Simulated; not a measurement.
According to DFT-r²SCAN+D4 with PAW potentials, Zr in the hcp (Mg type) structure (P6_3/mmc) relaxes to a = 3.242 Å, c = 5.145 Å. Zr has 12 nearest neighbours from 3.18 Å (anticuboctahedral).

Electronic character: metallic (no gap).

Measured, for comparison: V (Å³/atom) 23.18 [static lattice; 0 K; as given in K. Lejaeghere, V. Van Speybroeck, G. Van Oost et al., Critical reviews in solid state and materials sciences (2013), arXiv:1204.2733] against 23.41. The calculation is for a static lattice.

The cell was relaxed with r²SCAN+D4 under the symmetry of its start. No spin polarisation was allowed. The pairwise dispersion correction was not fitted to metals. Axis ratios of metals converge slowly with the k-mesh, so a and c are less sure than the volume. Spin–orbit coupling is left out wherever it is not named.

Potentials: the later of the program's two PAW sets.
